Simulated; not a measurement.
# LiC+ (singlet): correlated methods under varied settings at distance C1–Li2 = 2.566 Å, part 2 of 2

Gaussian basis; the settings change from run to run. Earlier steps stand in the parts before.

**6. CCSDT(Q)/B/def2-SVPD**

in.yaml

```yaml
crystal:
  periodic: [false, false, false]
  atoms:
    - {symbol: C, position_ang: [0.000000, 0.000000, 0.000000]}
    - {symbol: Li, position_ang: [0.000000, 0.000000, 2.566000]}
basis:
  gaussian: {orbitals: def2-SVPD}
total_charge: 1
magnetization: {spin_polarized: false}
hamiltonian: {xc: {name: B3LYP}}
correlation: {method: ccsdt_q_b, electrons: all}
accuracy: high
scf: {lower_state_search: off}
```

The run is started by

```
dft run in.yaml --threads 1 --pin off --events-out ev --progress --plain --max-ram 2393MiB
```

The log of the run:

```text
Functional definition: B3LYP
  name "B3LYP"
  cite "Stephens, Devlin, Chabalowski & Frisch, J. Phys. Chem. 98, 11623 (1994) doi:10.1021/j100096a001"
  cite "Becke, Phys. Rev. A 38, 3098 (1988) doi:10.1103/PhysRevA.38.3098"
  cite "Lee, Yang & Parr, Phys. Rev. B 37, 785 (1988) doi:10.1103/PhysRevB.37.785"
  cite "Vosko, Wilk & Nusair, Can. J. Phys. 58, 1200 (1980) doi:10.1139/p80-159"
  parameter a0 = 0.2
  parameter ax = 0.72
  parameter ac = 0.81
  exchange = (1 - a0 - ax)*slater_x + ax*b88_x + a0*exact_x
  correlation = (1 - ac)*vwn_rpa_c + ac*lyp_c
these checks for a lower state are left out or cut short: stability, starts, cluster_reference, orbital_swaps, neighbouring_geometries, increment
679 factors; integrals over basis functions are off by at most 2.8e-9 eV
mean field evaluation 1: about -1224.4199 eV, gradient 2.1e1 eV
mean field evaluation 2: about -1224.4198 eV, gradient 2.1e1 eV
mean field evaluation 4: about -1226.3406 eV, gradient 7.4e-1 eV
mean field evaluation 8: about -1226.3427 eV, gradient 3.4e-4 eV
mean field evaluation 16: about -1226.3427 eV, gradient 1.5e-8 eV
mean field -1226.34265882 eV, -45.0672614667 hartree, gradient 1.5e-8 eV, S^2 0.000000; 0 other end points of the search recorded, 0 dependent functions left out
reference -1219.60555419 eV, -44.8196774380 hartree; 4, 4 occupied and 28, 28 virtual orbitals, 679 factors
second order -2.03366457 eV of doubles, -0.07363474 eV of singles
cycle   1  -2.56803444 eV  change   -4.6e-1 eV  update   6.4e-2
cycle   2  -2.90686128 eV  change   -3.4e-1 eV  update   3.7e-2
cycle   3  -2.94245441 eV  change   -3.6e-2 eV  update   2.0e-2
cycle   4  -2.97000556 eV  change   -2.8e-2 eV  update   1.7e-2
cycle   5  -3.00640020 eV  change   -3.6e-2 eV  update   1.3e-2
cycle   6  -3.03940215 eV  change   -3.3e-2 eV  update   8.3e-3
cycle   7  -3.03681002 eV  change    2.6e-3 eV  update   2.9e-3
cycle   8  -3.03970515 eV  change   -2.9e-3 eV  update   1.4e-3
cycle   9  -3.04159796 eV  change   -1.9e-3 eV  update   4.5e-4
cycle  10  -3.04063576 eV  change    9.6e-4 eV  update   1.8e-4
cycle  11  -3.04076941 eV  change   -1.3e-4 eV  update   7.2e-5
cycle  12  -3.04082226 eV  change   -5.3e-5 eV  update   2.8e-5
cycle  13  -3.04083107 eV  change   -8.8e-6 eV  update   1.3e-5
cycle  14  -3.04083971 eV  change   -8.6e-6 eV  update   5.7e-6
cycle  15  -3.04083712 eV  change    2.6e-6 eV  update   2.8e-6
cycle  16  -3.04083521 eV  change    1.9e-6 eV  update   1.5e-6
cycle  17  -3.04083450 eV  change    7.1e-7 eV  update   7.4e-7
cycle  18  -3.04083419 eV  change    3.2e-7 eV  update   2.6e-7
cycle  19  -3.04083403 eV  change    1.5e-7 eV  update   1.2e-7
cycle  20  -3.04083408 eV  change   -4.7e-8 eV  update   6.5e-8
cycle  21  -3.04083407 eV  change    1.1e-8 eV  update   4.5e-8
cycle  22  -3.04083406 eV  change    1.1e-8 eV  update   3.9e-8
cycle  23  -3.04083408 eV  change   -2.5e-8 eV  update   4.3e-8
cycle  24  -3.04083410 eV  change   -2.0e-8 eV  update   5.0e-8
cycle  25  -3.04083411 eV  change   -4.2e-9 eV  update   3.5e-8
cycle  26  -3.04083418 eV  change   -7.4e-8 eV  update   2.7e-8
cycle  27  -3.04083423 eV  change   -5.2e-8 eV  update   1.6e-8
cycle  28  -3.04083426 eV  change   -3.1e-8 eV  update   1.0e-8
cycle  29  -3.04083427 eV  change   -8.1e-9 eV  update   6.6e-9
cycle  30  -3.04083428 eV  change   -3.2e-9 eV  update   4.8e-9
cycle  31  -3.04083427 eV  change    1.8e-9 eV  update   4.1e-9
cycle  32  -3.04083428 eV  change   -1.0e-8 eV  update   3.8e-9
cycle  33  -3.04083428 eV  change    1.3e-9 eV  update   3.3e-9
cycle  34  -3.04083428 eV  change    1.3e-9 eV  update   2.5e-9
cycle  35  -3.04083428 eV  change   5.1e-10 eV  update   1.9e-9
cycle  36  -3.04083428 eV  change  -7.9e-10 eV  update   1.6e-9
cycle  37  -3.04083428 eV  change   -1.1e-9 eV  update   1.0e-9
cycle  38  -3.04083428 eV  change   3.8e-10 eV  update  4.8e-10
perturbative correction -0.01571728 eV, -0.0005775995 hartree
Total energy: -1222.66210575 eV, -44.9320036362 hartree
Checks for a lower state left out: stability, starts, cluster_reference, orbital_swaps, neighbouring_geometries, increment
```

Run time: 3.8 s. Hardware: 1 thread of Arm Neoverse V1, shared host.

From the report: correlation -3.0566 eV; T1 0.011; largest double amplitude 0.20. The orbitals are Kohn-Sham ones, so correlation energy and T1 don't compare with those on Hartree-Fock orbitals.

**7. CISD/aug-cc-pVTZ**

in.yaml

```yaml
crystal:
  periodic: [false, false, false]
  atoms:
    - {symbol: C, position_ang: [0.000000, 0.000000, 0.000000]}
    - {symbol: Li, position_ang: [0.000000, 0.000000, 2.566000]}
basis:
  gaussian: {orbitals: aug-cc-pVTZ}
total_charge: 1
hamiltonian: {pseudopotentials: {relativity: none}}
correlation: {active_space: {ras: {orbitals: [2, 0, 88], electrons: 4, max_holes: 2, max_particles: 2}, fixed_orbitals: true}}
```

The command is unchanged.

The log of the run:

```text
Functional definition: HF
  name "HF"
  cite "Fock, Z. Phys. 61, 126 (1930) doi:10.1007/BF01340294"
  parent pbe
  exchange = exact_x
  correlation = 0
497 factors; integrals over basis functions are off by at most 1.3e-3 eV
mean field evaluation 1: about -1220.6811 eV, gradient 1.2e1 eV
mean field evaluation 2: about -1220.6810 eV, gradient 1.2e1 eV
mean field evaluation 4: about -1221.0802 eV, gradient 4.1e-1 eV
mean field evaluation 8: about -1221.0811 eV, gradient 1.6e-4 eV
mean field evaluation 16: about -1220.0039 eV, gradient 3.6e-4 eV
mean field evaluation 32: about -1221.0811 eV, gradient 7.6e-2 eV
mean field -1221.08113319 eV, -44.8739039662 hartree, gradient 8.3e-7 eV, S^2 0.000000; 5 other end points of the search recorded, 0 dependent functions left out
reference -1221.08113319 eV, -44.8739039662 hartree; 4, 4 occupied and 88, 88 virtual orbitals, 497 factors
state -1224.16399077 eV, -44.9871968927 hartree
Total energy: -1224.16399077 eV, -44.9871968927 hartree
```

Wall time 3.9 s (1 thread of Arm Neoverse V1, shared host); peak memory 0.31 GiB.

From the report: 11,169 determinants.

**8. BCCD(T) on RHF/cc-pVTZ-DK**

in.yaml

```yaml
crystal:
  periodic: [false, false, false]
  atoms:
    - {symbol: C, position_ang: [0.000000, 0.000000, 0.000000]}
    - {symbol: Li, position_ang: [0.000000, 0.000000, 2.566000]}
basis:
  gaussian: {orbitals: cc-pVTZ-DK}
total_charge: 1
magnetization: {spin_polarized: false}
correlation: {method: bccd_t, electrons: all}
scf: {omitted_lower_state_checks: [cluster_reference]}
output: {forces: true}
```

Same command.

The log of the run:

```text
Functional definition: HF
  name "HF"
  cite "Fock, Z. Phys. 61, 126 (1930) doi:10.1007/BF01340294"
  parent pbe
  exchange = exact_x
  correlation = 0
these checks for a lower state are left out or cut short: cluster_reference
354 factors; integrals over basis functions are off by at most 1.2e-3 eV
mean field evaluation 1: about -1221.1629 eV, gradient 1.1e1 eV
mean field evaluation 2: about -1221.1627 eV, gradient 1.1e1 eV
mean field evaluation 4: about -1221.4957 eV, gradient 3.7e-1 eV
mean field evaluation 8: about -1221.4964 eV, gradient 2.1e-4 eV
mean field evaluation 16: about -1220.4175 eV, gradient 3.7e-4 eV
mean field evaluation 32: about -1221.4963 eV, gradient 7.1e-2 eV
mean field -1221.49636983 eV, -44.8891636311 hartree, gradient 1.7e-6 eV, S^2 0.000000; 5 other end points of the search recorded, 0 dependent functions left out; unrestricted orbitals would lower it
reference -1221.49636983 eV, -44.8891636311 hartree; 4, 4 occupied and 56, 56 virtual orbitals, 354 factors
second order -2.88544876 eV of doubles, -0.00000000 eV of singles
cycle   1  -3.40443934 eV  change   -5.2e-1 eV  update   6.0e-2
cycle   2  -3.68191697 eV  change   -2.8e-1 eV  update   3.4e-2
cycle   3  -3.71930362 eV  change   -3.7e-2 eV  update   1.9e-2
cycle   4  -3.74322701 eV  change   -2.4e-2 eV  update   1.4e-2
cycle   5  -3.77765229 eV  change   -3.4e-2 eV  update   1.0e-2
cycle   6  -3.78500539 eV  change   -7.4e-3 eV  update   3.5e-3
cycle   7  -3.78649443 eV  change   -1.5e-3 eV  update   1.3e-3
cycle   8  -3.78736293 eV  change   -8.7e-4 eV  update   4.6e-4
cycle   9  -3.78732695 eV  change    3.6e-5 eV  update   1.7e-4
cycle  10  -3.78721047 eV  change    1.2e-4 eV  update   5.7e-5
cycle  11  -3.78723386 eV  change   -2.3e-5 eV  update   1.6e-5
cycle  12  -3.78723592 eV  change   -2.1e-6 eV  update   5.8e-6
cycle  13  -3.78724126 eV  change   -5.3e-6 eV  update   2.1e-6
cycle  14  -3.78724251 eV  change   -1.3e-6 eV  update   6.6e-7
cycle  15  -3.78724278 eV  change   -2.7e-7 eV  update   3.1e-7
perturbative correction -0.10489690 eV, -0.0038548898 hartree
the calculation of the forces begins
Total energy: -1225.38850951 eV, -45.0321971262 hartree
Relativity: scalar
Atom 0 at     0.000000     0.000000     0.000000 Å, force    -0.000000    -0.000000     0.439213 eV/Å
Atom 1 at     0.000000     0.000000     2.566000 Å, force     0.000000    -0.000000    -0.439213 eV/Å
Dipole moment:     0.000000     0.000000     1.396364 e Å
Checks for a lower state left out: cluster_reference
```

It took 2.6 s on 1 thread of Arm Neoverse V1, shared host.

From the report: correlation -3.8921 eV; largest double amplitude 0.16.

**9. CISD/cc-pVDZ**

in.yaml

```yaml
crystal:
  periodic: [false, false, false]
  atoms:
    - {symbol: C, position_ang: [0.000000, 0.000000, 0.000000]}
    - {symbol: Li, position_ang: [0.000000, 0.000000, 2.566000]}
basis:
  gaussian: {orbitals: cc-pVDZ, point_charges: [{charge: -1.00, position_ang: [4.520, 0.921, -0.288]}]}
total_charge: 1
correlation: {active_space: {ras: {orbitals: [2, 0, 24], electrons: 4, max_holes: 2, max_particles: 2}, fixed_orbitals: true}}
scf: {lower_state_search: off}
```

Launched as before.

The log of the run:

```text
Functional definition: HF
  name "HF"
  cite "Fock, Z. Phys. 61, 126 (1930) doi:10.1007/BF01340294"
  parent pbe
  exchange = exact_x
  correlation = 0
these checks for a lower state are left out or cut short: stability, starts, cluster_reference, orbital_swaps, neighbouring_geometries, increment
263 factors; integrals over basis functions are off by at most 4.5e-4 eV
mean field evaluation 1: about -1223.4046 eV, gradient 8.4e0 eV
mean field evaluation 2: about -1223.4075 eV, gradient 8.4e0 eV
mean field evaluation 4: about -1223.6695 eV, gradient 3.0e-1 eV
mean field evaluation 8: about -1223.6699 eV, gradient 2.1e-6 eV
mean field -1223.66994965 eV, -44.9690412165 hartree, gradient 6.2e-6 eV, S^2 0.000000; 0 other end points of the search recorded, 0 dependent functions left out
reference -1223.66994965 eV, -44.9690412165 hartree; 4, 4 occupied and 24, 24 virtual orbitals, 263 factors
state -1226.27372910 eV, -45.0647283464 hartree
Total energy: -1226.27372910 eV, -45.0647283464 hartree
Checks for a lower state left out: stability, starts, cluster_reference, orbital_swaps, neighbouring_geometries, increment
```

Wall time 0.27 s (1 thread of Arm Neoverse V1, shared host).

From the report: 2,953 determinants.

**10. NEVPT2(2,9)/def2-SVP**

in.yaml

```yaml
crystal:
  periodic: [false, false, false]
  atoms:
    - {symbol: C, position_ang: [0.000000, 0.000000, 0.000000]}
    - {symbol: Li, position_ang: [0.000000, 0.000000, 2.566000]}
basis:
  gaussian: {orbitals: def2-SVP}
total_charge: 1
hamiltonian: {pseudopotentials: {relativity: scalar}}
correlation: {method: sc_nevpt2, electrons: all, active_space: {window: {electrons: 2, orbitals: 9}}}
output: {forces: true}
```

Same command.

The log of the run:

```text
Functional definition: HF
  name "HF"
  cite "Fock, Z. Phys. 61, 126 (1930) doi:10.1007/BF01340294"
  parent pbe
  exchange = exact_x
  correlation = 0
273 factors; integrals over basis functions are off by at most 2.3e-4 eV
mean field evaluation 1: about -1219.7748 eV, gradient 8.1e0 eV
mean field evaluation 2: about -1219.7744 eV, gradient 8.1e0 eV
mean field evaluation 4: about -1220.0329 eV, gradient 2.8e-1 eV
mean field evaluation 8: about -1220.0330 eV, gradient 1.7e-6 eV
mean field evaluation 16: about -1218.9849 eV, gradient 3.0e-4 eV
mean field evaluation 32: about -1219.9429 eV, gradient 1.8e0 eV
mean field -1220.03302304 eV, -44.8353866288 hartree, gradient 7.0e-7 eV, S^2 0.000000; 5 other end points of the search recorded, 0 dependent functions left out; unrestricted orbitals would lower it
reference -1220.03302304 eV, -44.8353866288 hartree; 4, 4 occupied and 19, 19 virtual orbitals, 273 factors
state -1221.29528702 eV, -44.8817739743 hartree
state -1221.29528702 eV, -44.8817739743 hartree; corrected -1222.30772181 eV, -44.9189802667 hartree
WARN: 2 active orbitals are nearly empty or full. The corrections depend on them more than the energy does, and are more stable in an active space without them
the calculation of the forces begins
Total energy: -1222.30772181 eV, -44.9189802667 hartree
Relativity: scalar
Atom 0 at     0.000000     0.000000     0.000000 Å, force    -0.000000    -0.000000     0.366626 eV/Å
Atom 1 at     0.000000     0.000000     2.566000 Å, force     0.000000     0.000000    -0.366626 eV/Å
Dipole moment:    -0.000000    -0.000000     1.442433 e Å
```

Wall time 4.9 s (1 thread of Arm Neoverse V1, shared host).

From the report: 25 determinants; active occupations 1.90, 0.05, 0.05, 0.01, 0.00, 0.00, 0.00, 0.00, 0.00. The report marks this result as in doubt.

**11. The runs in one table**

 † marks a result that the program doubts.

```
                                   level         correlated  functions  energy (eV)    time
                  MRCISD+Q(2,8)/6-31G* †            valence         30   -1223.6462   2.6 s
  CCSD/x2c-TZVPPall (on r2SCAN orbitals)                all         50   -1226.0325   3.4 s
                   BCCD on UHF/def2-SVPD                all         32   -1222.5563  0.45 s
                     MP2 on UHF/def2-SVP  outside noble gas         23   -1222.2466  0.33 s
CCSDT(Q)/B/def2-SVPD (on B3LYP orbitals)                all         32   -1222.6621   3.8 s
                        CISD/aug-cc-pVTZ  outside noble gas         92   -1224.1640   3.9 s
               BCCD(T) on RHF/cc-pVTZ-DK                all         60   -1225.3885   2.6 s
    CISD/cc-pVDZ (beside a point charge)  outside noble gas         28   -1226.2737  0.27 s
 NEVPT2(2,9)/def2-SVP (relativity set) †                all         23   -1222.3077   4.9 s
```

**12. Outcome**

What follows sums up all 2 parts.

| quantity | value |
| --- | --- |
| runs | 9 |
| quickest | CISD/cc-pVDZ (beside a point charge), 0.27 s |
| slowest | NEVPT2(2,9)/def2-SVP (relativity set) †, 4.9 s |

Total energies in different bases, with other cores or another treatment of relativity can't be set against each other. NEVPT2(2,9)/def2-SVP (relativity set) † took 18 times as long as CISD/cc-pVDZ (beside a point charge); the jobs differ in more than the method.
